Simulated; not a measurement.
# SiNO (doublet): PBE, BLYP, r2SCAN, B97M-V, PBE0, B3LYP over vertical spin and charge gaps and displaced geometries, cc-pVDZ

How well do these functionals follow the top wave-function level for SiNO (doublet) over vertical spin and charge gaps and displaced geometries?

Computed with an electronic-structure code, Gaussian basis. Level: cc-pVDZ, all electrons in the functionals.

To be run: PBE, BLYP, r2SCAN, B97M-V, PBE0, B3LYP, at charge 0, doublet; charge 0, quartet; charge 1, singlet; charge 1, triplet; displaced geometry v1; displaced geometry v2 (not every functional at every point).

17 further runs of the same task are left out: 2 for a known fault of the program, 8 that didn't finish, 7 set aside as unsound or not needed.

## 1. What is computed

The geometry is a PBE0/def2-TZVP stationary point (not a proven minimum).

3 atoms, charge 0, spin multiplicity 2.

Atoms are counted from 1 here; the program's logs count them from 0.

Bond lengths: N1–Si2 1.640 Å, Si2–O3 1.509 Å. Angles: N1–Si2–O3 180.0°.

No dispersion term is added; B97M-V holds VV10 nonlocal correlation. B3LYP takes the VWN-RPA correlation.

The geometry shown and the zero of energy belong to the point charge 0, doublet. The yardstick, UCCSD(T), and other wave-function levels (R restricted, U unrestricted, valence and pair active spaces) come from earlier runs.

## 2. PBE, charge 0, doublet

in.yaml

```yaml
crystal:
  periodic: [false, false, false]
  atoms:
    - {symbol: N, position_ang: [0.000000, 0.000000, 1.596300]}
    - {symbol: Si, position_ang: [0.000000, 0.000000, -0.043500]}
    - {symbol: O, position_ang: [0.000000, 0.000000, -1.552800]}
basis:
  gaussian: {orbitals: cc-pVDZ}
magnetization: {spin_polarized: true, initial_magnetization: 1}
hamiltonian: {xc: {name: PBE}}
output: {orbitals: {seedname: orbitals}}
```

The run is started by

```bash
$ dft run in.yaml --threads 1 --pin off --events-out ev --progress --plain --max-ram 2393MiB
```

What it wrote (excerpt; [...] marks lines left out):

```text
Functional definition: PBE
  name "PBE"
  cite "Perdew, Burke & Ernzerhof, Phys. Rev. Lett. 77, 3865 (1996) doi:10.1103/PhysRevLett.77.3865"
  parent pbe
[...]
571 factors; their error is unknown
[...]
mean field -11403.43409499 eV, -419.0684734656 hartree, gradient 1.3e-5 eV, S^2 0.755621; 1 other end points of the search recorded, 0 dependent functions left out
reference -11403.43411766 eV, -419.0684742988 hartree; 15, 14 occupied and 31, 32 virtual orbitals, 571 factors
Total energy: -11403.43411766 eV, -419.0684742988 hartree
```

It took 0.57 s on 1 thread of AMD EPYC 9R45, shared host.

From the report: ⟨S²⟩ of the determinant 0.756 (pure doublet: 0.75).

## 3. PBE, charge 0, quartet

in.yaml: that of step 2 with these lines changed.

```diff
@@ -8,3 +8,3 @@
   gaussian: {orbitals: cc-pVDZ}
-magnetization: {spin_polarized: true, initial_magnetization: 1}
+magnetization: {spin_polarized: true, initial_magnetization: 3}
 hamiltonian: {xc: {name: PBE}}
```

The command is unchanged.

What it wrote (excerpt; [...] marks lines left out):

```text
Functional definition: PBE
  name "PBE"
  cite "Perdew, Burke & Ernzerhof, Phys. Rev. Lett. 77, 3865 (1996) doi:10.1103/PhysRevLett.77.3865"
  parent pbe
[...]
571 factors; their error is unknown
[...]
mean field -11400.64762603 eV, -418.9660726201 hartree, gradient 3.8e-5 eV, S^2 3.753827; 8 other end points of the search recorded, 0 dependent functions left out
reference -11400.64764879 eV, -418.9660734566 hartree; 16, 13 occupied and 30, 33 virtual orbitals, 571 factors
Total energy: -11400.64764879 eV, -418.9660734566 hartree
```

Run time: 1.5 s. Hardware: 1 thread of AMD EPYC 9R45, shared host.

From the report: ⟨S²⟩ of the determinant 3.754 (pure quartet: 3.75).

From charge 0, doublet: +2.786 eV.

## 4. PBE, charge 1, singlet

in.yaml: that of step 3 with these lines changed.

```diff
@@ -8,3 +8,4 @@
   gaussian: {orbitals: cc-pVDZ}
-magnetization: {spin_polarized: true, initial_magnetization: 3}
+total_charge: 1
+magnetization: {spin_polarized: true, initial_magnetization: 0}
 hamiltonian: {xc: {name: PBE}}
```

Launched as before.

What it wrote (excerpt; [...] marks lines left out):

```text
Functional definition: PBE
  name "PBE"
  cite "Perdew, Burke & Ernzerhof, Phys. Rev. Lett. 77, 3865 (1996) doi:10.1103/PhysRevLett.77.3865"
  parent pbe
[...]
571 factors; their error is unknown
[...]
mean field -11392.45245088 eV, -418.6649054884 hartree, gradient 1.9e-5 eV, S^2 1.006764; 11 other end points of the search recorded, 0 dependent functions left out
reference -11392.45247527 eV, -418.6649063846 hartree; 14, 14 occupied and 32, 32 virtual orbitals, 571 factors
Total energy: -11392.45247527 eV, -418.6649063846 hartree
```

Run time: 2.6 s. Hardware: 1 thread of AMD EPYC 9R45, shared host.

From the report: ⟨S²⟩ of the determinant 1.007 (pure singlet: 0.00). The determinant is far from a pure spin state, so its energy mixes those of several spin states (harmless only where they are near-degenerate, as at dissociation).

From charge 0, doublet: +10.982 eV.

## 5. PBE, charge 1, triplet

in.yaml: that of step 4 with these lines changed.

```diff
@@ -9,3 +9,3 @@
 total_charge: 1
-magnetization: {spin_polarized: true, initial_magnetization: 0}
+magnetization: {spin_polarized: true, initial_magnetization: 2}
 hamiltonian: {xc: {name: PBE}}
```

The command is unchanged.

What it wrote (excerpt; [...] marks lines left out):

```text
Functional definition: PBE
  name "PBE"
  cite "Perdew, Burke & Ernzerhof, Phys. Rev. Lett. 77, 3865 (1996) doi:10.1103/PhysRevLett.77.3865"
  parent pbe
[...]
571 factors; their error is unknown
[...]
mean field -11392.88085999 eV, -418.6806492326 hartree, gradient 1.6e-5 eV, S^2 2.018062; 4 other end points of the search recorded, 0 dependent functions left out
reference -11392.88088459 eV, -418.6806501367 hartree; 15, 13 occupied and 31, 33 virtual orbitals, 571 factors
Total energy: -11392.88088459 eV, -418.6806501367 hartree
```

Wall time 1.1 s (1 thread of AMD EPYC 9R45, shared host).

From the report: ⟨S²⟩ of the determinant 2.018 (pure triplet: 2.00).

From charge 0, doublet: +10.553 eV.

## 6. PBE, displaced geometry v1

in.yaml

```yaml
crystal:
  periodic: [false, false, false]
  atoms:
    - {symbol: N, position_ang: [-0.015433, -0.009008, 1.617940]}
    - {symbol: Si, position_ang: [-0.016266, -0.025151, -0.033013]}
    - {symbol: O, position_ang: [0.031698, 0.034159, -1.584927]}
basis:
  gaussian: {orbitals: cc-pVDZ}
magnetization: {spin_polarized: true, initial_magnetization: 1}
hamiltonian: {xc: {name: PBE}}
output: {orbitals: {seedname: orbitals}}
```

The command is unchanged.

What it wrote (excerpt; [...] marks lines left out):

```text
Functional definition: PBE
  name "PBE"
  cite "Perdew, Burke & Ernzerhof, Phys. Rev. Lett. 77, 3865 (1996) doi:10.1103/PhysRevLett.77.3865"
  parent pbe
[...]
571 factors; their error is unknown
[...]
mean field -11403.52759348 eV, -419.0719094719 hartree, gradient 7.9e-6 eV, S^2 0.756730; 4 other end points of the search recorded, 0 dependent functions left out
reference -11403.52761616 eV, -419.0719103051 hartree; 15, 14 occupied and 31, 32 virtual orbitals, 571 factors
Total energy: -11403.52761616 eV, -419.0719103051 hartree
```

Run time: 6 s. Hardware: 1 thread of AMD EPYC 9R45, shared host.

From the report: ⟨S²⟩ of the determinant 0.757 (pure doublet: 0.75).

From charge 0, doublet: -0.093 eV.

## 7. PBE, displaced geometry v2

in.yaml

```yaml
crystal:
  periodic: [false, false, false]
  atoms:
    - {symbol: N, position_ang: [0.084376, 0.005225, 1.591298]}
    - {symbol: Si, position_ang: [-0.080498, 0.013599, -0.036909]}
    - {symbol: O, position_ang: [-0.003878, -0.018825, -1.554389]}
basis:
  gaussian: {orbitals: cc-pVDZ}
magnetization: {spin_polarized: true, initial_magnetization: 1}
hamiltonian: {xc: {name: PBE}}
output: {orbitals: {seedname: orbitals}}
```

Same command.

What it wrote (excerpt; [...] marks lines left out):

```text
Functional definition: PBE
  name "PBE"
  cite "Perdew, Burke & Ernzerhof, Phys. Rev. Lett. 77, 3865 (1996) doi:10.1103/PhysRevLett.77.3865"
  parent pbe
[...]
571 factors; their error is unknown
[...]
mean field -11403.44242514 eV, -419.0687795931 hartree, gradient 1.4e-6 eV, S^2 0.756034; 4 other end points of the search recorded, 0 dependent functions left out
reference -11403.44244805 eV, -419.0687804349 hartree; 15, 14 occupied and 31, 32 virtual orbitals, 571 factors
Total energy: -11403.44244805 eV, -419.0687804349 hartree
```

Run time: 2.3 s. Hardware: 1 thread of AMD EPYC 9R45, shared host.

From the report: ⟨S²⟩ of the determinant 0.756 (pure doublet: 0.75).

From charge 0, doublet: -0.008 eV.

## 8. BLYP, charge 0, doublet

in.yaml

```yaml
crystal:
  periodic: [false, false, false]
  atoms:
    - {symbol: N, position_ang: [0.000000, 0.000000, 1.596300]}
    - {symbol: Si, position_ang: [0.000000, 0.000000, -0.043500]}
    - {symbol: O, position_ang: [0.000000, 0.000000, -1.552800]}
basis:
  gaussian: {orbitals: cc-pVDZ}
magnetization: {spin_polarized: true, initial_magnetization: 1}
hamiltonian: {xc: {name: BLYP}}
```

Same command.

What it wrote (excerpt; [...] marks lines left out):

```text
Functional definition: BLYP
  name "BLYP"
  cite "Becke, Phys. Rev. A 38, 3098 (1988) doi:10.1103/PhysRevA.38.3098"
  cite "Lee, Yang & Parr, Phys. Rev. B 37, 785 (1988) doi:10.1103/PhysRevB.37.785"
[...]
571 factors; their error is unknown
[...]
mean field -11410.89961278 eV, -419.3428261841 hartree, gradient 3.4e-5 eV, S^2 0.755787; 1 other end points of the search recorded, 0 dependent functions left out
reference -11410.89982720 eV, -419.3428340639 hartree; 15, 14 occupied and 31, 32 virtual orbitals, 571 factors
Total energy: -11410.89982720 eV, -419.3428340639 hartree
```

Wall time 0.54 s (1 thread of AMD EPYC 9R45, shared host).

From the report: ⟨S²⟩ of the determinant 0.756 (pure doublet: 0.75).

## 9. BLYP, displaced geometry v2

in.yaml

```yaml
crystal:
  periodic: [false, false, false]
  atoms:
    - {symbol: N, position_ang: [0.084376, 0.005225, 1.591298]}
    - {symbol: Si, position_ang: [-0.080498, 0.013599, -0.036909]}
    - {symbol: O, position_ang: [-0.003878, -0.018825, -1.554389]}
basis:
  gaussian: {orbitals: cc-pVDZ}
magnetization: {spin_polarized: true, initial_magnetization: 1}
hamiltonian: {xc: {name: BLYP}}
```

The command is unchanged.

What it wrote (excerpt; [...] marks lines left out):

```text
Functional definition: BLYP
  name "BLYP"
  cite "Becke, Phys. Rev. A 38, 3098 (1988) doi:10.1103/PhysRevA.38.3098"
  cite "Lee, Yang & Parr, Phys. Rev. B 37, 785 (1988) doi:10.1103/PhysRevB.37.785"
[...]
571 factors; their error is unknown
[...]
mean field -11410.90902685 eV, -419.3431721449 hartree, gradient 8.5e-6 eV, S^2 0.756174; 4 other end points of the search recorded, 0 dependent functions left out
reference -11410.90924601 eV, -419.3431801988 hartree; 15, 14 occupied and 31, 32 virtual orbitals, 571 factors
Total energy: -11410.90924601 eV, -419.3431801988 hartree
```

Wall time 2.3 s (1 thread of AMD EPYC 9R45, shared host).

From the report: ⟨S²⟩ of the determinant 0.756 (pure doublet: 0.75).

From charge 0, doublet: -0.009 eV.

## 10. r2SCAN, charge 0, doublet

in.yaml

```yaml
crystal:
  periodic: [false, false, false]
  atoms:
    - {symbol: N, position_ang: [0.000000, 0.000000, 1.596300]}
    - {symbol: Si, position_ang: [0.000000, 0.000000, -0.043500]}
    - {symbol: O, position_ang: [0.000000, 0.000000, -1.552800]}
basis:
  gaussian: {orbitals: cc-pVDZ}
magnetization: {spin_polarized: true, initial_magnetization: 1}
hamiltonian: {xc: {name: r2SCAN}}
output: {forces: true}
```

Same command.

What it wrote:

```text
Functional definition: r2SCAN
  name "r2SCAN"
  cite "Furness, Kaplan, Ning, Perdew & Sun, J. Phys. Chem. Lett. 11, 8208 (2020) doi:10.1021/acs.jpclett.0c02405"
  cite "Furness, Kaplan, Ning, Perdew & Sun, J. Phys. Chem. Lett. 11, 9248 (2020) doi:10.1021/acs.jpclett.0c03077"
  parent r2scan
  parameter k0 = 0.174
  parameter k1 = 0.065
  parameter a1 = 4.9479
  exchange = r2scan_x(k0 = k0, k1 = k1, a1 = a1)
  correlation = r2scan_c
571 factors; their error is unknown
mean field evaluation 1: about -11398.4475 eV, gradient 4.9e1 eV
mean field evaluation 2: about -11333.2092 eV, gradient 1.2e2 eV
mean field evaluation 4: about -11407.4718 eV, gradient 1.5e1 eV
mean field evaluation 8: about -11408.6480 eV, gradient 7.4e-2 eV
mean field evaluation 16: about -11408.6297 eV, gradient 1.8e-4 eV
mean field -11408.62966697 eV, -419.2594072141 hartree, gradient 5.1e-6 eV, S^2 0.760014; 1 other end points of the search recorded, 0 dependent functions left out
the calculation of the forces begins
reference -11408.62967472 eV, -419.2594074990 hartree; 15, 14 occupied and 31, 32 virtual orbitals, 571 factors
Total energy: -11408.62967472 eV, -419.2594074990 hartree
Atom 0 at     0.000000     0.000000     1.596300 Å, force     0.000000    -0.000000     0.976921 eV/Å
Atom 1 at     0.000000     0.000000    -0.043500 Å, force    -0.000000     0.000000     1.305566 eV/Å
Atom 2 at     0.000000     0.000000    -1.552800 Å, force    -0.000000    -0.000000    -2.282487 eV/Å
Dipole moment:     0.000000    -0.000000     0.030450 e Å
```

It took 1.3 s on 1 thread of AMD EPYC 9R45, shared host.

From the report: ⟨S²⟩ of the determinant 0.760 (pure doublet: 0.75).

## 11. r2SCAN, charge 0, quartet

in.yaml: that of step 10 with these lines changed.

```diff
@@ -8,3 +8,3 @@
   gaussian: {orbitals: cc-pVDZ}
-magnetization: {spin_polarized: true, initial_magnetization: 1}
+magnetization: {spin_polarized: true, initial_magnetization: 3}
 hamiltonian: {xc: {name: r2SCAN}}
```

Launched as before.

What it wrote:

```text
Functional definition: r2SCAN
  name "r2SCAN"
  cite "Furness, Kaplan, Ning, Perdew & Sun, J. Phys. Chem. Lett. 11, 8208 (2020) doi:10.1021/acs.jpclett.0c02405"
  cite "Furness, Kaplan, Ning, Perdew & Sun, J. Phys. Chem. Lett. 11, 9248 (2020) doi:10.1021/acs.jpclett.0c03077"
  parent r2scan
  parameter k0 = 0.174
  parameter k1 = 0.065
  parameter a1 = 4.9479
  exchange = r2scan_x(k0 = k0, k1 = k1, a1 = a1)
  correlation = r2scan_c
571 factors; their error is unknown
mean field evaluation 1: about -11397.5428 eV, gradient 4.5e1 eV
mean field evaluation 2: about -11268.6005 eV, gradient 1.3e2 eV
mean field evaluation 4: about -11404.9881 eV, gradient 1.3e1 eV
mean field evaluation 8: about -11405.8954 eV, gradient 8.1e-2 eV
mean field evaluation 16: about -11405.8771 eV, gradient 6.7e-5 eV
mean field -11405.87710437 eV, -419.1582524043 hartree, gradient 6.4e-5 eV, S^2 3.756751; 1 other end points of the search recorded, 0 dependent functions left out
the calculation of the forces begins
reference -11405.87711188 eV, -419.1582526804 hartree; 16, 13 occupied and 30, 33 virtual orbitals, 571 factors
Total energy: -11405.87711188 eV, -419.1582526804 hartree
Atom 0 at     0.000000     0.000000     1.596300 Å, force     0.000000     0.000000     6.601003 eV/Å
Atom 1 at     0.000000     0.000000    -0.043500 Å, force    -0.000000    -0.000000    -2.955171 eV/Å
Atom 2 at     0.000000     0.000000    -1.552800 Å, force     0.000000     0.000000    -3.645832 eV/Å
Dipole moment:    -0.000000    -0.000000     0.383439 e Å
```

It took 1.1 s on 1 thread of AMD EPYC 9R45, shared host.

From the report: ⟨S²⟩ of the determinant 3.757 (pure quartet: 3.75).

From charge 0, doublet: +2.753 eV.

## 12. r2SCAN, charge 1, singlet

in.yaml: that of step 11 with these lines changed.

```diff
@@ -8,3 +8,4 @@
   gaussian: {orbitals: cc-pVDZ}
-magnetization: {spin_polarized: true, initial_magnetization: 3}
+total_charge: 1
+magnetization: {spin_polarized: true, initial_magnetization: 0}
 hamiltonian: {xc: {name: r2SCAN}}
```

Same command.

What it wrote:

```text
Functional definition: r2SCAN
  name "r2SCAN"
  cite "Furness, Kaplan, Ning, Perdew & Sun, J. Phys. Chem. Lett. 11, 8208 (2020) doi:10.1021/acs.jpclett.0c02405"
  cite "Furness, Kaplan, Ning, Perdew & Sun, J. Phys. Chem. Lett. 11, 9248 (2020) doi:10.1021/acs.jpclett.0c03077"
  parent r2scan
  parameter k0 = 0.174
  parameter k1 = 0.065
  parameter a1 = 4.9479
  exchange = r2scan_x(k0 = k0, k1 = k1, a1 = a1)
  correlation = r2scan_c
571 factors; their error is unknown
mean field evaluation 1: about -11374.7752 eV, gradient 7.0e1 eV
mean field evaluation 2: about -11185.1096 eV, gradient 1.4e2 eV
mean field evaluation 4: about -11392.9417 eV, gradient 2.4e1 eV
mean field evaluation 8: about -11396.0788 eV, gradient 2.6e0 eV
mean field evaluation 16: about -11397.3034 eV, gradient 2.0e0 eV
mean field evaluation 32: about -11396.1105 eV, gradient 3.6e-2 eV
mean field evaluation 64: about -11397.5730 eV, gradient 2.4e-2 eV
mean field evaluation 96: about -11396.1758 eV, gradient 1.6e0 eV
mean field -11397.57138088 eV, -418.8530226962 hartree, gradient 1.6e-5 eV, S^2 1.014430; 7 other end points of the search recorded, 0 dependent functions left out
the calculation of the forces begins
reference -11397.57138899 eV, -418.8530229940 hartree; 14, 14 occupied and 32, 32 virtual orbitals, 571 factors
Total energy: -11397.57138899 eV, -418.8530229940 hartree
Atom 0 at     0.000000     0.000000     1.596300 Å, force    -0.000000     0.000000     4.163168 eV/Å
Atom 1 at     0.000000     0.000000    -0.043500 Å, force     0.000000    -0.000000    -2.243593 eV/Å
Atom 2 at     0.000000     0.000000    -1.552800 Å, force    -0.000000    -0.000000    -1.919575 eV/Å
Dipole moment:     0.000000    -0.000000     0.464922 e Å
```

It took 6 s on 1 thread of AMD EPYC 9R45, shared host.

From the report: ⟨S²⟩ of the determinant 1.014 (pure singlet: 0.00). The determinant is far from a pure spin state, so its energy mixes those of several spin states (harmless only where they are near-degenerate, as at dissociation).

From charge 0, doublet: +11.058 eV.

## 13. r2SCAN, charge 1, triplet

in.yaml: that of step 12 with these lines changed.

```diff
@@ -9,3 +9,3 @@
 total_charge: 1
-magnetization: {spin_polarized: true, initial_magnetization: 0}
+magnetization: {spin_polarized: true, initial_magnetization: 2}
 hamiltonian: {xc: {name: r2SCAN}}
```

Same command.

What it wrote:

```text
Functional definition: r2SCAN
  name "r2SCAN"
  cite "Furness, Kaplan, Ning, Perdew & Sun, J. Phys. Chem. Lett. 11, 8208 (2020) doi:10.1021/acs.jpclett.0c02405"
  cite "Furness, Kaplan, Ning, Perdew & Sun, J. Phys. Chem. Lett. 11, 9248 (2020) doi:10.1021/acs.jpclett.0c03077"
  parent r2scan
  parameter k0 = 0.174
  parameter k1 = 0.065
  parameter a1 = 4.9479
  exchange = r2scan_x(k0 = k0, k1 = k1, a1 = a1)
  correlation = r2scan_c
571 factors; their error is unknown
mean field evaluation 1: about -11377.2750 eV, gradient 7.0e1 eV
mean field evaluation 2: about -11189.8897 eV, gradient 1.4e2 eV
mean field evaluation 4: about -11395.5097 eV, gradient 2.0e1 eV
mean field evaluation 8: about -11398.0193 eV, gradient 1.2e0 eV
mean field evaluation 16: about -11398.0086 eV, gradient 5.1e-3 eV
mean field -11398.00863916 eV, -418.8690916415 hartree, gradient 1.4e-5 eV, S^2 2.039721; 0 other end points of the search recorded, 0 dependent functions left out
the calculation of the forces begins
reference -11398.00864737 eV, -418.8690919430 hartree; 15, 13 occupied and 31, 33 virtual orbitals, 571 factors
Total energy: -11398.00864737 eV, -418.8690919430 hartree
Atom 0 at     0.000000     0.000000     1.596300 Å, force    -0.000000     0.000000     4.431049 eV/Å
Atom 1 at     0.000000     0.000000    -0.043500 Å, force     0.000000    -0.000000    -2.542475 eV/Å
Atom 2 at     0.000000     0.000000    -1.552800 Å, force    -0.000000    -0.000000    -1.888573 eV/Å
Dipole moment:     0.000000    -0.000000     0.468289 e Å
```

Run time: 1.1 s. Hardware: 1 thread of AMD EPYC 9R45, shared host.

From the report: ⟨S²⟩ of the determinant 2.040 (pure triplet: 2.00).

From charge 0, doublet: +10.621 eV.

## 14. r2SCAN, displaced geometry v1

in.yaml

```yaml
crystal:
  periodic: [false, false, false]
  atoms:
    - {symbol: N, position_ang: [-0.015433, -0.009008, 1.617940]}
    - {symbol: Si, position_ang: [-0.016266, -0.025151, -0.033013]}
    - {symbol: O, position_ang: [0.031698, 0.034159, -1.584927]}
basis:
  gaussian: {orbitals: cc-pVDZ}
magnetization: {spin_polarized: true, initial_magnetization: 1}
hamiltonian: {xc: {name: r2SCAN}}
output: {forces: true}
```

The command is unchanged.

What it wrote:

```text
Functional definition: r2SCAN
  name "r2SCAN"
  cite "Furness, Kaplan, Ning, Perdew & Sun, J. Phys. Chem. Lett. 11, 8208 (2020) doi:10.1021/acs.jpclett.0c02405"
  cite "Furness, Kaplan, Ning, Perdew & Sun, J. Phys. Chem. Lett. 11, 9248 (2020) doi:10.1021/acs.jpclett.0c03077"
  parent r2scan
  parameter k0 = 0.174
  parameter k1 = 0.065
  parameter a1 = 4.9479
  exchange = r2scan_x(k0 = k0, k1 = k1, a1 = a1)
  correlation = r2scan_c
571 factors; their error is unknown
mean field evaluation 1: about -11398.4956 eV, gradient 4.9e1 eV
mean field evaluation 2: about -11326.1929 eV, gradient 1.2e2 eV
mean field evaluation 4: about -11407.5872 eV, gradient 1.4e1 eV
mean field evaluation 8: about -11408.6966 eV, gradient 1.1e-1 eV
mean field evaluation 16: about -11408.6786 eV, gradient 2.2e-3 eV
mean field evaluation 32: about -11408.6774 eV, gradient 4.4e-1 eV
mean field evaluation 64: about -11408.6794 eV, gradient 9.9e-6 eV
mean field evaluation 96: about -11408.3962 eV, gradient 5.7e0 eV
mean field -11408.67940692 eV, -419.2612351235 hartree, gradient 2.6e-10 eV, S^2 0.762145; 5 other end points of the search recorded, 0 dependent functions left out
the calculation of the forces begins
reference -11408.67941461 eV, -419.2612354062 hartree; 15, 14 occupied and 31, 32 virtual orbitals, 571 factors
Total energy: -11408.67941461 eV, -419.2612354062 hartree
Atom 0 at    -0.015433    -0.009008     1.617940 Å, force    -0.026865    -0.036451     0.510524 eV/Å
Atom 1 at    -0.016266    -0.025151    -0.033013 Å, force     0.062080     0.088405    -0.716354 eV/Å
Atom 2 at     0.031698     0.034159    -1.584927 Å, force    -0.035215    -0.051954     0.205830 eV/Å
Dipole moment:    -0.022653    -0.034183     0.047800 e Å
```

It took 18 s on 1 thread of AMD EPYC 9R45, shared host.

From the report: ⟨S²⟩ of the determinant 0.762 (pure doublet: 0.75).

From charge 0, doublet: -0.050 eV.

(Part 1 of 3 ends here.)
